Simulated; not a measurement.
# AlN (triplet): the correlation ladder at distance Al1–N2 = 1.963 Å, cc-pVDZ, part 2 of 2

Gaussian basis; cc-pVDZ, core rule «outside noble gas», up to 6 orbitals frozen.

**11. CASSCF and MRCISD+Q, 4 electrons in 4 orbitals**

Contents of in.yaml:

```yaml
crystal:
  periodic: [false, false, false]
  atoms:
    - {symbol: Al, position_ang: [0.000000, 0.000000, 0.000000]}
    - {symbol: N, position_ang: [0.000000, 0.000000, 1.963000]}
basis:
  gaussian: {orbitals: cc-pVDZ}
magnetization: {spin_polarized: false, initial_magnetization: 2}
correlation: {method: fic_mrcisd_q, electrons: outside_noble_gas, active_space: {window: {electrons: 4, orbitals: 4}}}
```

The run is started by

```sh
$ dft run in.yaml --threads 1 --pin off --events-out ev --progress --plain --max-ram 8192MiB --backend cpu
```

The log of the run, cut to the lines that bear on the results:

```text
Functional definition: HF
  name "HF"
  cite "Fock, Z. Phys. 61, 126 (1930) doi:10.1007/BF01340294"
  parent pbe
[...]
318 factors; integrals over basis functions are off by at most 4.7e-4 eV
[...]
mean field -8062.36822722 eV, -296.2865674808 hartree, gradient 7.1e-7 eV, S^2 2.000000; 14 other end points of the search recorded, 0 dependent functions left out
reference -8062.36822722 eV, -296.2865674808 hartree; 11, 9 occupied and 21, 23 virtual orbitals, 318 factors
state -8062.84109412 eV, -296.3039450190 hartree
contracted CI cycle   1: correlation 0.00000000 eV, 0.0000000000 hartree, residual 1.68e1 eV
contracted CI cycle   2: correlation -3.81498949 eV, -0.1401982778 hartree, residual 3.08e0 eV
contracted CI cycle   3: correlation -4.00262581 eV, -0.1470937854 hartree, residual 1.01e0 eV
contracted CI cycle   4: correlation -4.02487025 eV, -0.1479112535 hartree, residual 4.13e-1 eV
[...]
contracted CI cycle   4: correlation -4.04056292 eV, -0.1484879486 hartree, residual 3.17e-1 eV
contracted CI cycle   5: correlation -4.04297713 eV, -0.1485766692 hartree, residual 1.10e-1 eV
contracted CI cycle   6: correlation -4.04324820 eV, -0.1485866308 hartree, residual 3.99e-2 eV
contracted CI cycle   7: correlation -4.04328786 eV, -0.1485880881 hartree, residual 1.50e-2 eV
contracted CI cycle   8: correlation -4.04329350 eV, -0.1485882953 hartree, residual 5.51e-3 eV
contracted CI cycle   9: correlation -4.04329426 eV, -0.1485883234 hartree, residual 2.27e-3 eV
contracted CI cycle  10: correlation -4.04329438 eV, -0.1485883280 hartree, residual 8.96e-4 eV
state -8062.82472334 eV, -296.3033434039 hartree; corrected -8067.18586699 eV, -296.4636124769 hartree
state -8062.84109412 eV, -296.3039450190 hartree; corrected -8067.24145911 eV, -296.4656554496 hartree
the orbitals are reached from a further start. From the first start the search ends at -8062.82469557 eV, -296.3033423835 hartree
Total energy: -8067.24145911 eV, -296.4656554496 hartree
```

It took 2.8 s on 1 thread of AMD EPYC 7R13, shared host.

From the report: 10 determinants; active occupations 1.98, 1.00, 1.00, 0.02.

**12. CASSCF and NEVPT2, 4 electrons in 4 orbitals**

in.yaml, as its differences from that of step 11:

```diff
@@ -8,2 +8,2 @@
 magnetization: {spin_polarized: false, initial_magnetization: 2}
-correlation: {method: fic_mrcisd_q, electrons: outside_noble_gas, active_space: {window: {electrons: 4, orbitals: 4}}}
+correlation: {method: sc_nevpt2, electrons: outside_noble_gas, active_space: {window: {electrons: 4, orbitals: 4}}}
```

Launched as before.

The log of the run, cut to the lines that bear on the results:

```text
Functional definition: HF
  name "HF"
  cite "Fock, Z. Phys. 61, 126 (1930) doi:10.1007/BF01340294"
  parent pbe
[...]
318 factors; integrals over basis functions are off by at most 4.7e-4 eV
[...]
mean field -8062.36822722 eV, -296.2865674808 hartree, gradient 7.1e-7 eV, S^2 2.000000; 14 other end points of the search recorded, 0 dependent functions left out
reference -8062.36822722 eV, -296.2865674808 hartree; 11, 9 occupied and 21, 23 virtual orbitals, 318 factors
state -8062.84109412 eV, -296.3039450190 hartree
state -8062.84109412 eV, -296.3039450190 hartree; corrected -8066.28043972 eV, -296.4303386384 hartree
state -8062.82472334 eV, -296.3033434039 hartree
state -8062.82472334 eV, -296.3033434039 hartree; corrected -8066.27468071 eV, -296.4301269987 hartree
state -8062.84109412 eV, -296.3039450190 hartree; corrected -8066.28043972 eV, -296.4303386384 hartree
the orbitals are reached from a further start. From the first start the search ends at -8062.82469557 eV, -296.3033423835 hartree
Total energy: -8066.28043972 eV, -296.4303386384 hartree
```

Wall time 2.2 s (1 thread of AMD EPYC 7R13, shared host).

From the report: 10 determinants; active occupations 1.98, 1.00, 1.00, 0.02.

**13. CASSCF and MRCISD+Q, 8 electrons in 8 orbitals**

Contents of in.yaml:

```yaml
crystal:
  periodic: [false, false, false]
  atoms:
    - {symbol: Al, position_ang: [0.000000, 0.000000, 0.000000]}
    - {symbol: N, position_ang: [0.000000, 0.000000, 1.963000]}
basis:
  gaussian: {orbitals: cc-pVDZ}
magnetization: {spin_polarized: false, initial_magnetization: 2}
correlation: {method: fic_mrcisd_q, electrons: outside_noble_gas, active_space: {window: {electrons: 8, orbitals: 8}, shells: [{species: Al, l: s, shell: 3}, {species: Al, l: p, shell: 3}, {species: "N", l: s, shell: 2}, {species: "N", l: p, shell: 2}]}}
```

The command is unchanged.

The log of the run, cut to the lines that bear on the results:

```text
Functional definition: HF
  name "HF"
  cite "Fock, Z. Phys. 61, 126 (1930) doi:10.1007/BF01340294"
  parent pbe
[...]
568 factors; integrals over basis functions are off by at most 1.2e-7 eV
[...]
mean field -8062.36826586 eV, -296.2865689007 hartree, gradient 7.2e-7 eV, S^2 2.000000; 14 other end points of the search recorded, 0 dependent functions left out
reference -8062.36826586 eV, -296.2865689007 hartree; 11, 9 occupied and 21, 23 virtual orbitals, 568 factors
state -8063.82213520 eV, -296.3399976136 hartree
contracted CI cycle   1: correlation 0.00000000 eV, 0.0000000000 hartree, residual 1.61e1 eV
contracted CI cycle   2: correlation -3.10112723 eV, -0.1139643236 hartree, residual 2.92e0 eV
contracted CI cycle   3: correlation -3.22281676 eV, -0.1184363316 hartree, residual 6.72e-1 eV
contracted CI cycle   4: correlation -3.23059549 eV, -0.1187221946 hartree, residual 1.96e-1 eV
contracted CI cycle   5: correlation -3.23124541 eV, -0.1187460785 hartree, residual 6.03e-2 eV
contracted CI cycle   6: correlation -3.23130633 eV, -0.1187483175 hartree, residual 1.89e-2 eV
contracted CI cycle   7: correlation -3.23131226 eV, -0.1187485353 hartree, residual 5.59e-3 eV
contracted CI cycle   8: correlation -3.23131274 eV, -0.1187485531 hartree, residual 1.53e-3 eV
contracted CI cycle   9: correlation -3.23131278 eV, -0.1187485543 hartree, residual 4.21e-4 eV
state -8063.82213520 eV, -296.3399976136 hartree; corrected -8067.21941739 eV, -296.4648454312 hartree
Total energy: -8067.21941739 eV, -296.4648454312 hartree
Checks for a lower state left out: starts, orbital_swaps
```

Run time: 3.9 s. Hardware: 1 thread of AMD EPYC 7R13, shared host.

From the report: 1,184 determinants; active occupations 2.00, 1.97, 1.88, 1.00, 1.00, 0.06, 0.06, 0.03.

**14. CASSCF and MRCISD+Q(relaxed), 8 electrons in 8 orbitals**

Contents of in.yaml:

```yaml
crystal:
  periodic: [false, false, false]
  atoms:
    - {symbol: Al, position_ang: [0.000000, 0.000000, 0.000000]}
    - {symbol: N, position_ang: [0.000000, 0.000000, 1.963000]}
basis:
  gaussian: {orbitals: cc-pVDZ}
magnetization: {spin_polarized: false, initial_magnetization: 2}
correlation: {method: fic_mrcisd_q_relaxed, electrons: outside_noble_gas, active_space: {window: {electrons: 8, orbitals: 8}, shells: [{species: Al, l: s, shell: 3}, {species: Al, l: p, shell: 3}, {species: "N", l: s, shell: 2}, {species: "N", l: p, shell: 2}]}}
```

Launched as before.

The log of the run, cut to the lines that bear on the results:

```text
Functional definition: HF
  name "HF"
  cite "Fock, Z. Phys. 61, 126 (1930) doi:10.1007/BF01340294"
  parent pbe
[...]
568 factors; integrals over basis functions are off by at most 1.2e-7 eV
[...]
mean field -8062.36826586 eV, -296.2865689007 hartree, gradient 7.2e-7 eV, S^2 2.000000; 14 other end points of the search recorded, 0 dependent functions left out
reference -8062.36826586 eV, -296.2865689007 hartree; 11, 9 occupied and 21, 23 virtual orbitals, 568 factors
state -8063.82213520 eV, -296.3399976136 hartree
contracted CI cycle   1: correlation -0.00000000 eV, -0.0000000000 hartree, residual 1.61e1 eV
contracted CI cycle   2: correlation -3.10112723 eV, -0.1139643236 hartree, residual 3.09e0 eV
contracted CI cycle   3: correlation -3.23239988 eV, -0.1187885044 hartree, residual 1.01e0 eV
contracted CI cycle   4: correlation -3.25214228 eV, -0.1195140245 hartree, residual 4.12e-1 eV
contracted CI cycle   5: correlation -3.25548285 eV, -0.1196367882 hartree, residual 2.41e-1 eV
contracted CI cycle   6: correlation -3.25657349 eV, -0.1196768683 hartree, residual 1.11e-1 eV
contracted CI cycle   7: correlation -3.25681117 eV, -0.1196856028 hartree, residual 5.32e-2 eV
contracted CI cycle   8: correlation -3.25686333 eV, -0.1196875199 hartree, residual 2.17e-2 eV
contracted CI cycle   9: correlation -3.25687260 eV, -0.1196878603 hartree, residual 9.93e-3 eV
contracted CI cycle  10: correlation -3.25687462 eV, -0.1196879348 hartree, residual 4.96e-3 eV
contracted CI cycle  11: correlation -3.25687510 eV, -0.1196879522 hartree, residual 2.27e-3 eV
contracted CI cycle  12: correlation -3.25687520 eV, -0.1196879559 hartree, residual 9.89e-4 eV
state -8063.82213520 eV, -296.3399976136 hartree; corrected -8067.25164230 eV, -296.4660296751 hartree
Total energy: -8067.25164230 eV, -296.4660296751 hartree
Checks for a lower state left out: starts, orbital_swaps
```

Run time: 4.2 s. Hardware: 1 thread of AMD EPYC 7R13, shared host.

From the report: 1,184 determinants; active occupations 2.00, 1.97, 1.88, 1.00, 1.00, 0.06, 0.06, 0.03.

**15. CASSCF and NEVPT2, 8 electrons in 8 orbitals**

Contents of in.yaml:

```yaml
crystal:
  periodic: [false, false, false]
  atoms:
    - {symbol: Al, position_ang: [0.000000, 0.000000, 0.000000]}
    - {symbol: N, position_ang: [0.000000, 0.000000, 1.963000]}
basis:
  gaussian: {orbitals: cc-pVDZ}
magnetization: {spin_polarized: false, initial_magnetization: 2}
correlation: {method: sc_nevpt2, electrons: outside_noble_gas, active_space: {window: {electrons: 8, orbitals: 8}, shells: [{species: Al, l: s, shell: 3}, {species: Al, l: p, shell: 3}, {species: "N", l: s, shell: 2}, {species: "N", l: p, shell: 2}]}}
```

Launched as before.

The log of the run, cut to the lines that bear on the results:

```text
Functional definition: HF
  name "HF"
  cite "Fock, Z. Phys. 61, 126 (1930) doi:10.1007/BF01340294"
  parent pbe
[...]
568 factors; integrals over basis functions are off by at most 1.2e-7 eV
[...]
mean field -8062.36826586 eV, -296.2865689007 hartree, gradient 7.2e-7 eV, S^2 2.000000; 14 other end points of the search recorded, 0 dependent functions left out
reference -8062.36826586 eV, -296.2865689007 hartree; 11, 9 occupied and 21, 23 virtual orbitals, 568 factors
state -8063.82213520 eV, -296.3399976136 hartree
state -8063.82213520 eV, -296.3399976136 hartree; corrected -8066.54237694 eV, -296.4399646538 hartree
Total energy: -8066.54237694 eV, -296.4399646538 hartree
Checks for a lower state left out: starts, orbital_swaps
```

It took 3.2 s on 1 thread of AMD EPYC 7R13, shared host.

From the report: 1,184 determinants; active occupations 2.00, 1.97, 1.88, 1.00, 1.00, 0.06, 0.06, 0.03.

**16. Full CI**

Contents of in.yaml:

```yaml
crystal:
  periodic: [false, false, false]
  atoms:
    - {symbol: Al, position_ang: [0.000000, 0.000000, 0.000000]}
    - {symbol: N, position_ang: [0.000000, 0.000000, 1.963000]}
basis:
  gaussian: {orbitals: cc-pVDZ}
magnetization: {spin_polarized: false, initial_magnetization: 2}
correlation: {method: fci, electrons: outside_noble_gas}
```

The run is started by

```sh
$ dft run in.yaml --threads 2 --pin off --events-out ev --progress --plain --max-ram 24576MiB --backend cuda --devices 0, --max-vram 18GiB
```

The log of the run, cut to the lines that bear on the results:

```text
Functional definition: HF
  name "HF"
  cite "Fock, Z. Phys. 61, 126 (1930) doi:10.1007/BF01340294"
  parent pbe
[...]
568 factors; integrals over basis functions are off by at most 1.2e-7 eV
[...]
mean field -8062.36826586 eV, -296.2865689007 hartree, gradient 7.2e-7 eV, S^2 2.000000; 14 other end points of the search recorded, 0 dependent functions left out
[...]
determinant -8062.36826586 eV, -296.2865689007 hartree, with singles and doubles -8067.09644706 eV, -296.4603263550 hartree
determinant -8061.70607030 eV, -296.2622336627 hartree, with singles and doubles -8066.81291638 eV, -296.4499067949 hartree
determinant -8062.36826586 eV, -296.2865689007 hartree, with singles and doubles -8067.09697205 eV, -296.4603456481 hartree
determinant -8061.70607030 eV, -296.2622336627 hartree, with singles and doubles -8066.82605853 eV, -296.4503897598 hartree
6 core orbitals not correlated: weight in the atoms' cores, before any rotation towards them, 1.000 or more for the frozen orbitals, at most 0.000 for the correlated occupied ones
reference -8062.36826586 eV, -296.2865689007 hartree; 5, 3 occupied and 21, 23 virtual orbitals, 568 factors
state -8067.23454749 eV, -296.4654014521 hartree
Total energy: -8067.23454749 eV, -296.4654014521 hartree
```

Wall time 22 s (1 × H100 (card shared with other runs) with 2 threads of AMD EPYC 7R13, shared host); peak host memory 0.8 GiB.

From the report: 55,868,912 determinants, symmetry A2.

**17. How many determinants matter**

Natural occupations of the FCI state about the gap (report; correlated orbitals 1 to 10): 1.968, 1.948, 1.869, 0.990, 0.990, 0.054, 0.054, 0.045, 0.013, 0.011. The count of effectively unpaired electrons, Σ n²(2 − n)², is 2.11; a single determinant of this spin has 2.

**18. All levels against the top one**

The yardstick is full CI for this spin, exact in this basis with these frozen cores. Rows without a time come out of other runs: HF, MP2 and CCSD of CCSD(T), CCSDT of CCSDT(Q), CASSCF and MRCISD of the multireference runs.

```tsv
method	energy from the lowest RHF (kcal/mol)	from FCI (kcal/mol)	time
RHF	0.00	+112.22	
UHF	-3.34	+108.88	0.64 s
RMP2	-89.55	+22.67	
UMP2	-89.62	+22.60	
CISD	-102.47	+9.75	1.5 s
RCCSD	-109.06	+3.16	
UCCSD	-109.14	+3.08	
RCCSD(T)	-111.44	+0.78	2.2 s
UCCSD(T)	-111.47	+0.75	4.6 s
BCCD(T)	-111.44	+0.78	3.3 s
RCCSDT	-112.02	+0.20	
UCCSDT	-112.04	+0.18	
RCCSDT(Q)	-112.20	+0.02	7 s
UCCSDT(Q)	-112.25	-0.03	12 s
RCCSDTQ	-112.23	-0.01	20 s (GPU)
UCCSDTQ	-112.25	-0.03	18 s (GPU)
CASSCF pair	-10.90	+101.32	
NEVPT2 pair	-90.22	+22.00	2.2 s
MRCISD pair	-103.81	+8.41	
MRCISD+Q pair	-112.38	-0.16	2.8 s
CASSCF valence	-33.53	+78.69	
NEVPT2 valence	-96.26	+15.96	3.2 s
MRCISD valence	-108.04	+4.18	
MRCISD+Q valence	-111.87	+0.35	3.9 s
MRCISD+Q(relaxed) valence	-112.61	-0.39	4.2 s
FCI	-112.22	0	22 s (GPU)
```

Some runs used a GPU and others CPU threads alone; cost is compared among the CPU runs only.

Among the levels timed on like hardware, those that no quicker one beats, quickest first: UHF (0.64 s, +108.88 kcal/mol); CISD (1.5 s, +9.75 kcal/mol); RCCSD(T) (2.2 s, +0.78 kcal/mol); MRCISD+Q pair (2.8 s, -0.16 kcal/mol); RCCSDT(Q) (7 s, +0.02 kcal/mol).

**19. Summary of results**

What follows sums up all 2 parts.

| quantity | value |
| --- | --- |
| FCI below the RHF energy | -4.8663 eV |
| RMP2 from FCI | +22.67 kcal/mol |
| UMP2 from FCI | +22.60 kcal/mol |
| RCCSD from FCI | +3.16 kcal/mol |
| RCCSD(T) from FCI | +0.78 kcal/mol |
| UCCSD(T) from FCI | +0.75 kcal/mol |
| RCCSDT(Q) from FCI | +0.02 kcal/mol |
| UCCSDT(Q) from FCI | -0.03 kcal/mol |
| NEVPT2 pair from FCI | +22.00 kcal/mol |
| MRCISD+Q pair from FCI | -0.16 kcal/mol |
| NEVPT2 valence from FCI | +15.96 kcal/mol |
| levels within 1 kcal/mol (43 meV) | RCCSD(T), UCCSD(T), BCCD(T), RCCSDT, UCCSDT, RCCSDT(Q), UCCSDT(Q), RCCSDTQ, UCCSDTQ, MRCISD+Q pair, MRCISD+Q valence, MRCISD+Q(relaxed) valence |
| T1 diagnostic | 0.024 |
| effectively unpaired electrons | 2.11 |

In words: RCCSD(T) misses by +0.78 kcal/mol, 0.7 % of the correlation energy. MRCISD+Q pair, MRCISD+Q(relaxed) valence fall below full CI: the +Q correction isn't variational, and the cores differ from full CI's. One determinant dominates. Of the multireference levels listed MRCISD+Q pair comes nearest in total energy (-0.16 kcal/mol), which doesn't show that its space is the better one. These misses are within one basis, not against nature; the frozen cores of restricted and unrestricted runs differ, which can shift their rows.

For cost: RCCSDT(Q) gets within 0.02 kcal/mol in 7 s; the quickest level in the cost chart, UHF, takes 0.64 s and misses by 108.88 kcal/mol.
